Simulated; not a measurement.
# B2 (triplet): inputs that go wrong at distance B1–B2 = 1.562 Å

2 inputs are run for B2 (triplet) as typed; the log has to tell whether the result can be used and what must change.

Program: an electronic-structure code, Gaussian basis. Level of theory: the settings change from run to run. These are calculated values, not measurements.

## 1. The system

The geometry derives from a PBE0/def2-TZVP stationary point (not a proven minimum). One bond is set to the value named and the two fragments are kept rigid.

2 atoms, charge 0, spin multiplicity 3.

Atoms are counted from 1 here; the program's logs count them from 0.

Bond lengths: B1–B2 1.562 Å.

## 2. Attempt 1

in.yaml

```yaml
crystal:
  periodic: [false, false, false]
  atoms:
    - {symbol: B, position_ang: [0.000000, 0.000000, 0.000000]}
    - {symbol: B, position_ang: [0.000000, 0.000000, 1.561787]}
basis:
  gaussian: {orbitals: STO-3G}
magnetization: {spin_polarized: false, initial_magnetization: 2}
correlation: {method: fic_mrcisd_q, electrons: all, active_space: {window: {electrons: 4, orbitals: 4}, states: [{multiplicity: 3, weights: [1, 1]}], root: 5}}
```

On the command line:

```sh
$ dft run in.yaml --threads 1 --pin off --events-out ev --progress --plain --max-ram 2393MiB
```

The log of the run:

```text
Error: the active space averages no state 5, counted from zero
```

Run time: 0.03 s. Hardware: 1 thread of Arm Neoverse V1, shared host.

What is wrong: The run was refused. The root asked for lies beyond the states averaged. Cure: average more states or name a lower root.

## 3. Attempt 2

in.yaml

```yaml
crystal:
  periodic: [false, false, false]
  atoms:
    - {symbol: B, position_ang: [0.000000, 0.000000, 0.000000]}
    - {symbol: B, position_ang: [0.000000, 0.000000, 1.561787]}
basis:
  gaussian: {orbitals: cc-pVTZ}
magnetization: {spin_polarized: false, initial_magnetization: 6}
hamiltonian: {xc: {name: PBE0}}
correlation: {method: ccsd_t, electrons: outside_noble_gas, diis_vectors: 2}
output: {forces: true}
```

Launched as before.

The log of the run (excerpt; [...] marks lines left out):

```text
Functional definition: PBE0
  name "PBE0"
  cite "Adamo & Barone, J. Chem. Phys. 110, 6158 (1999) doi:10.1063/1.478522"
  cite "Perdew, Burke & Ernzerhof, Phys. Rev. Lett. 77, 3865 (1996) doi:10.1103/PhysRevLett.77.3865"
  parent pbe
[...]
360 factors; integrals over basis functions are off by at most 9.7e-4 eV
[...]
mean field -1334.05257342 eV, -49.0255278199 hartree, gradient 6.6e-6 eV, S^2 12.000000; 0 other end points of the search recorded, 0 dependent functions left out
2 core orbitals not correlated: weight in the atoms' cores, before any rotation towards them, 1.000 or more for the frozen orbitals, at most 0.000 for the correlated occupied ones
reference -1330.65996364 eV, -48.9008517099 hartree; 6, 0 occupied and 52, 58 virtual orbitals, 360 factors
second order -1.13184037 eV of doubles, -0.06091964 eV of singles
cycle   1  -1.41877425 eV  change   -2.3e-1 eV  update   3.3e-2
[...]
cycle   9  -1.49282274 eV  change   -2.9e-7 eV  update   6.2e-7
perturbative correction -0.02738273 eV, -0.0010062967 hartree
[...]
Total energy: -1332.18016911 eV, -48.9567182305 hartree
Atom 0 at     0.000000     0.000000     0.000000 Å, force     0.000000    -0.000000    -6.201335 eV/Å
Atom 1 at     0.000000     0.000000     1.561787 Å, force    -0.000000     0.000000     6.201335 eV/Å
Dipole moment:    -0.000000    -0.000000     0.000000 e Å
```

It took 3.9 s on 1 thread of Arm Neoverse V1, shared host.

Diagnosis: The run converged, which proves nothing about the input. Far too many unpaired electrons are asked for. Its energy belongs to the state of multiplicity 7, not to the triplet that was meant. Fix: set initial_magnetization to that of the wanted state.

## 4. Summary

```csv
attempt,level,ended,cause,time
1,"MRCISD+Q(4,4)/STO-3G",refused,the root asked for lies beyond the states averaged,0.03 s
2,CCSD(T)/cc-pVTZ,converged,far too many unpaired electrons are asked for,3.9 s
```

1 refused, 1 converged. The input that converges on a wrong geometry or spin is the dangerous one: no error points at it, so geometry and ⟨S²⟩ have to be checked.
